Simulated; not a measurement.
# CH5 (doublet): from Hartree-Fock to the top rungs at distance C1–H5 along a hydrogen transfer = 1.090 Å, 6-31G

Aim: climb from Hartree-Fock through coupled cluster and multireference methods for CH5 (doublet) at one geometry and basis, and see what each rung misses.

Program: an electronic-structure code, Gaussian basis. Level of theory: 6-31G, core rule «outside noble gas», up to 1 orbitals frozen. These are calculated values, not measurements.

To be run: UHF; CCSD(T) on ROHF; CCSD(T) on UHF; BCCD(T) on ROHF; CISD; CCSDT(Q) on ROHF; CCSDT(Q) on UHF; CCSDTQ on ROHF; CASSCF and MRCISD+Q, 3 electrons in 3 orbitals; CASSCF and NEVPT2, 3 electrons in 3 orbitals; CASSCF and MRCISD+Q, 9 electrons in 9 orbitals; CASSCF and NEVPT2, 9 electrons in 9 orbitals; Full CI.

12 further runs of the same task are left out: 1 for a mislabelled method, 1 that didn't finish, 10 set aside as unsound or not needed.

### 1 What is computed

The geometry derives from fragments relaxed apart (PBE0/def2-TZVP) and kept rigid, so it is no stationary point. A hydrogen atom is moved between rigid fragments.

6 atoms, charge 0, spin multiplicity 2.

Atoms are counted from 1 here; the program's logs count them from 0.

Bond lengths: C1–H2 1.090 Å, C1–H3 1.090 Å, C1–H4 1.090 Å, C1–H5 1.090 Å. Angles: H2–C1–H3 109.5°, H2–C1–H4 109.5°, H2–C1–H5 109.5°, H3–C1–H4 109.5°, H3–C1–H5 109.5°, H4–C1–H5 109.5°.

Geometry (Å):

```xyz
6
charge 0, multiplicity 2
C    -0.1390    0.0000    0.0000
H    -0.5022    1.0273    0.0000
H    -0.5022   -0.5137    0.8897
H    -0.5022   -0.5137   -0.8897
H     0.9506    0.0000    0.0000
H     2.2130    0.0000    0.0000
```

In the tables R marks a restricted open-shell determinant and U an unrestricted one; 'valence' is the active space of 9 electrons in 9 orbitals; 'pair' is the active space of 3 electrons in 3 orbitals; energies count from the table's Hartree-Fock row.

### 2 UHF

The input, in.yaml:

```yaml
crystal:
  periodic: [false, false, false]
  atoms:
    - {symbol: C, position_ang: [-0.139039, 0.000000, 0.000000]}
    - {symbol: H, position_ang: [-0.502245, 1.027301, 0.000000]}
    - {symbol: H, position_ang: [-0.502245, -0.513650, 0.889668]}
    - {symbol: H, position_ang: [-0.502245, -0.513650, -0.889669]}
    - {symbol: H, position_ang: [0.950578, 0.000000, 0.000000]}
    - {symbol: H, position_ang: [2.212961, 0.000000, 0.000000]}
basis:
  gaussian: {orbitals: 6-31G}
magnetization: {spin_polarized: true, initial_magnetization: 1}
hamiltonian: {xc: hf}
output: {orbitals: {seedname: orbitals}}
```

The run is started by

```sh
dft run in.yaml --threads 1 --pin off --events-out ev --progress --plain --max-ram 2393MiB
```

Log:

```text
Functional definition: HF
  name "HF"
  cite "Fock, Z. Phys. 61, 126 (1930) doi:10.1007/BF01340294"
  parent pbe
  exchange = exact_x
  correlation = 0
287 factors; integrals over basis functions are off by at most 3.5e-4 eV
mean field evaluation 1: about -1105.1865 eV, gradient 1.2e1 eV
mean field evaluation 2: about -1105.1823 eV, gradient 1.2e1 eV
mean field evaluation 4: about -1106.3222 eV, gradient 1.8e0 eV
mean field evaluation 8: about -1106.3672 eV, gradient 4.7e-3 eV
mean field -1106.36719341 eV, -40.6582444352 hartree, gradient 1.2e-5 eV, S^2 0.755852; 0 other end points of the search recorded, 0 dependent functions left out
reference -1106.36719341 eV, -40.6582444352 hartree; 6, 5 occupied and 13, 14 virtual orbitals, 287 factors
Total energy: -1106.36719341 eV, -40.6582444352 hartree
```

Wall time 0.57 s (1 thread of Arm Neoverse V2, shared host).

From the report: ⟨S²⟩ of the determinant 0.756 (pure doublet: 0.75).

### 3 CCSD(T) on ROHF

Changes to in.yaml since step 2:

```diff
@@ -11,4 +11,3 @@
   gaussian: {orbitals: 6-31G}
-magnetization: {spin_polarized: true, initial_magnetization: 1}
-hamiltonian: {xc: hf}
-output: {orbitals: {seedname: orbitals}}
+magnetization: {spin_polarized: false, initial_magnetization: 1}
+correlation: {method: ccsd_t, electrons: outside_noble_gas}
```

The command is unchanged.

Log, cut to the lines that bear on the results:

```text
Functional definition: HF
  name "HF"
  cite "Fock, Z. Phys. 61, 126 (1930) doi:10.1007/BF01340294"
  parent pbe
[...]
287 factors; integrals over basis functions are off by at most 3.5e-4 eV
[...]
mean field -1106.31958841 eV, -40.6564949838 hartree, gradient 3.8e-6 eV, S^2 0.750000; 1 other end points of the search recorded, 0 dependent functions left out
[...]
1 core orbitals not correlated: weight in the atoms' cores, before any rotation towards them, 1.000 or more for the frozen orbitals, at most 0.000 for the correlated occupied ones
reference -1106.31958841 eV, -40.6564949838 hartree; 5, 4 occupied and 13, 14 virtual orbitals, 287 factors
second order -2.74626166 eV of doubles, -0.02463874 eV of singles
cycle   1  -3.13992533 eV  change   -3.7e-1 eV  update   4.3e-2
[...]
cycle   9  -3.31582945 eV  change   -2.7e-6 eV  update   8.7e-6
perturbative correction -0.04700451 eV, -0.0017273839 hartree
Total energy: -1109.68242237 eV, -40.7800768525 hartree
```

Wall time 0.27 s (1 thread of Arm Neoverse V2, shared host).

From the report: correlation -3.3628 eV; T1 0.013; largest double amplitude 0.04.

### 4 CCSD(T) on UHF

Changes to in.yaml since step 3:

```diff
@@ -11,3 +11,3 @@
   gaussian: {orbitals: 6-31G}
-magnetization: {spin_polarized: false, initial_magnetization: 1}
+magnetization: {spin_polarized: true, initial_magnetization: 1}
 correlation: {method: ccsd_t, electrons: outside_noble_gas}
```

Same command.

Log, cut to the lines that bear on the results:

```text
Functional definition: HF
  name "HF"
  cite "Fock, Z. Phys. 61, 126 (1930) doi:10.1007/BF01340294"
  parent pbe
[...]
287 factors; integrals over basis functions are off by at most 3.5e-4 eV
[...]
mean field -1106.36719341 eV, -40.6582444352 hartree, gradient 3.2e-6 eV, S^2 0.755852; 1 other end points of the search recorded, 0 dependent functions left out
1 core orbitals not correlated: weight in the atoms' cores, before any rotation towards them, 1.000 or more for the frozen orbitals, at most 0.000 for the correlated occupied ones
reference -1106.36719341 eV, -40.6582444352 hartree; 5, 4 occupied and 13, 14 virtual orbitals, 287 factors
second order -2.72921307 eV of doubles, -0.00000000 eV of singles
cycle   1  -3.09630129 eV  change   -3.7e-1 eV  update   4.2e-2
[...]
cycle   9  -3.26862693 eV  change   -7.9e-7 eV  update   6.3e-6
perturbative correction -0.04656493 eV, -0.0017112294 hartree
Total energy: -1109.68238526 eV, -40.7800754886 hartree
```

Run time: 0.27 s. Hardware: 1 thread of Arm Neoverse V2, shared host.

From the report: ⟨S²⟩ of the determinant 0.756 (pure doublet: 0.75); correlation -3.3152 eV; T1 0.007; largest double amplitude 0.04.

### 5 BCCD(T) on ROHF

Changes to in.yaml since step 4:

```diff
@@ -11,3 +11,3 @@
   gaussian: {orbitals: 6-31G}
-magnetization: {spin_polarized: true, initial_magnetization: 1}
-correlation: {method: ccsd_t, electrons: outside_noble_gas}
+magnetization: {spin_polarized: false, initial_magnetization: 1}
+correlation: {method: bccd_t, electrons: outside_noble_gas}
```

The command is unchanged.

Log, cut to the lines that bear on the results:

```text
Functional definition: HF
  name "HF"
  cite "Fock, Z. Phys. 61, 126 (1930) doi:10.1007/BF01340294"
  parent pbe
[...]
287 factors; integrals over basis functions are off by at most 3.5e-4 eV
[...]
mean field -1106.31958841 eV, -40.6564949838 hartree, gradient 3.8e-6 eV, S^2 0.750000; 1 other end points of the search recorded, 0 dependent functions left out
[...]
1 core orbitals not correlated: weight in the atoms' cores, before any rotation towards them, 1.000 or more for the frozen orbitals, at most 0.000 for the correlated occupied ones
reference -1106.31958841 eV, -40.6564949838 hartree; 5, 4 occupied and 13, 14 virtual orbitals, 287 factors
second order -2.74626166 eV of doubles, -0.02463874 eV of singles
cycle   1  -3.14636897 eV  change   -3.7e-1 eV  update   4.3e-2
[...]
cycle   9  -3.31416840 eV  change   -4.1e-6 eV  update   8.2e-6
perturbative correction -0.04862812 eV, -0.0017870505 hartree
Total energy: -1109.68238493 eV, -40.7800754766 hartree
```

Run time: 0.36 s. Hardware: 1 thread of Arm Neoverse V2, shared host.

From the report: correlation -3.3628 eV; largest double amplitude 0.04.

### 6 CISD

Changes to in.yaml since step 5:

```diff
@@ -12,2 +12,2 @@
 magnetization: {spin_polarized: false, initial_magnetization: 1}
-correlation: {method: bccd_t, electrons: outside_noble_gas}
+correlation: {active_space: {ras: {orbitals: [4, 1, 13], electrons: 9, max_holes: 2, max_particles: 2}, fixed_orbitals: true}}
```

Launched as before.

Log:

```text
Functional definition: HF
  name "HF"
  cite "Fock, Z. Phys. 61, 126 (1930) doi:10.1007/BF01340294"
  parent pbe
  exchange = exact_x
  correlation = 0
287 factors; integrals over basis functions are off by at most 3.5e-4 eV
mean field evaluation 1: about -1105.1900 eV, gradient 1.6e1 eV
mean field evaluation 2: about -1105.1858 eV, gradient 1.6e1 eV
mean field evaluation 4: about -1106.2884 eV, gradient 2.1e0 eV
mean field evaluation 8: about -1106.3196 eV, gradient 6.6e-3 eV
mean field -1106.31958841 eV, -40.6564949838 hartree, gradient 3.8e-6 eV, S^2 0.750000; 0 other end points of the search recorded, 0 dependent functions left out
reference -1106.31958841 eV, -40.6564949838 hartree; 6, 5 occupied and 13, 14 virtual orbitals, 287 factors
state -1109.50031939 eV, -40.7733846911 hartree
Total energy: -1109.50031939 eV, -40.7733846911 hartree
```

Run time: 0.33 s. Hardware: 1 thread of Arm Neoverse V2, shared host.

From the report: 3,916 determinants.

### 7 CCSDT(Q) on ROHF

Changes to in.yaml since step 6:

```diff
@@ -12,2 +12,2 @@
 magnetization: {spin_polarized: false, initial_magnetization: 1}
-correlation: {active_space: {ras: {orbitals: [4, 1, 13], electrons: 9, max_holes: 2, max_particles: 2}, fixed_orbitals: true}}
+correlation: {method: ccsdt_q, electrons: outside_noble_gas}
```

Launched as before.

Log, cut to the lines that bear on the results:

```text
Functional definition: HF
  name "HF"
  cite "Fock, Z. Phys. 61, 126 (1930) doi:10.1007/BF01340294"
  parent pbe
[...]
441 factors; integrals over basis functions are off by at most 1.1e-7 eV
[...]
mean field -1106.31964880 eV, -40.6564972030 hartree, gradient 3.9e-6 eV, S^2 0.750000; 1 other end points of the search recorded, 0 dependent functions left out
[...]
1 core orbitals not correlated: weight in the atoms' cores, before any rotation towards them, 1.000 or more for the frozen orbitals, at most 0.000 for the correlated occupied ones
reference -1106.31964880 eV, -40.6564972030 hartree; 5, 4 occupied and 13, 14 virtual orbitals, 441 factors
second order -2.74631026 eV of doubles, -0.02463853 eV of singles
cycle   1  -3.13994308 eV  change   -3.7e-1 eV  update   4.6e-2
[...]
cycle  14  -3.36928684 eV  change    1.9e-7 eV  update   1.0e-7
perturbative correction -0.00247494 eV, -0.0000909524 hartree
Total energy: -1109.69141058 eV, -40.7804071629 hartree
```

It took 2.4 s on 1 thread of Arm Neoverse V2, shared host.

From the report: correlation -3.3718 eV; T1 0.013; largest double amplitude 0.05.

### 8 CCSDT(Q) on UHF

Changes to in.yaml since step 7:

```diff
@@ -11,3 +11,3 @@
   gaussian: {orbitals: 6-31G}
-magnetization: {spin_polarized: false, initial_magnetization: 1}
+magnetization: {spin_polarized: true, initial_magnetization: 1}
 correlation: {method: ccsdt_q, electrons: outside_noble_gas}
```

Same command.

Log, cut to the lines that bear on the results:

```text
Functional definition: HF
  name "HF"
  cite "Fock, Z. Phys. 61, 126 (1930) doi:10.1007/BF01340294"
  parent pbe
[...]
441 factors; integrals over basis functions are off by at most 1.1e-7 eV
[...]
mean field -1106.36725297 eV, -40.6582466239 hartree, gradient 3.3e-6 eV, S^2 0.755852; 1 other end points of the search recorded, 0 dependent functions left out
1 core orbitals not correlated: weight in the atoms' cores, before any rotation towards them, 1.000 or more for the frozen orbitals, at most 0.000 for the correlated occupied ones
reference -1106.36725297 eV, -40.6582466239 hartree; 5, 4 occupied and 13, 14 virtual orbitals, 441 factors
second order -2.72926160 eV of doubles, -0.00000000 eV of singles
cycle   1  -3.09631949 eV  change   -3.7e-1 eV  update   4.5e-2
[...]
cycle  14  -3.32171398 eV  change    1.5e-7 eV  update   9.7e-8
perturbative correction -0.00246707 eV, -0.0000906633 hartree
Total energy: -1109.69143402 eV, -40.7804080245 hartree
```

It took 2 s on 1 thread of Arm Neoverse V2, shared host.

From the report: ⟨S²⟩ of the determinant 0.756 (pure doublet: 0.75); correlation -3.3242 eV; T1 0.007; largest double amplitude 0.05.

### 9 CCSDTQ on ROHF

Changes to in.yaml since step 8:

```diff
@@ -11,3 +11,3 @@
   gaussian: {orbitals: 6-31G}
-magnetization: {spin_polarized: true, initial_magnetization: 1}
-correlation: {method: ccsdt_q, electrons: outside_noble_gas}
+magnetization: {spin_polarized: false, initial_magnetization: 1}
+correlation: {method: ccsdtq, electrons: outside_noble_gas}
```

Launched as before.

Log, cut to the lines that bear on the results:

```text
Functional definition: HF
  name "HF"
  cite "Fock, Z. Phys. 61, 126 (1930) doi:10.1007/BF01340294"
  parent pbe
[...]
441 factors; integrals over basis functions are off by at most 1.1e-7 eV
[...]
mean field -1106.31964880 eV, -40.6564972030 hartree, gradient 3.9e-6 eV, S^2 0.750000; 1 other end points of the search recorded, 0 dependent functions left out
[...]
1 core orbitals not correlated: weight in the atoms' cores, before any rotation towards them, 1.000 or more for the frozen orbitals, at most 0.000 for the correlated occupied ones
reference -1106.31964880 eV, -40.6564972030 hartree; 5, 4 occupied and 13, 14 virtual orbitals, 441 factors
second order -2.74631026 eV of doubles, -0.02463853 eV of singles
cycle   1  -3.13994308 eV  change   -3.7e-1 eV  update   4.6e-2
[...]
cycle  12  -3.37161055 eV  change    3.8e-7 eV  update   1.1e-6
Total energy: -1109.69125935 eV, -40.7804016054 hartree
```

Run time: 23 s. Hardware: 1 thread of Arm Neoverse V2, shared host; peak memory 0.29 GiB.

From the report: correlation -3.3716 eV; T1 0.013; largest double amplitude 0.05.

(Part 1 of 2 ends here.)
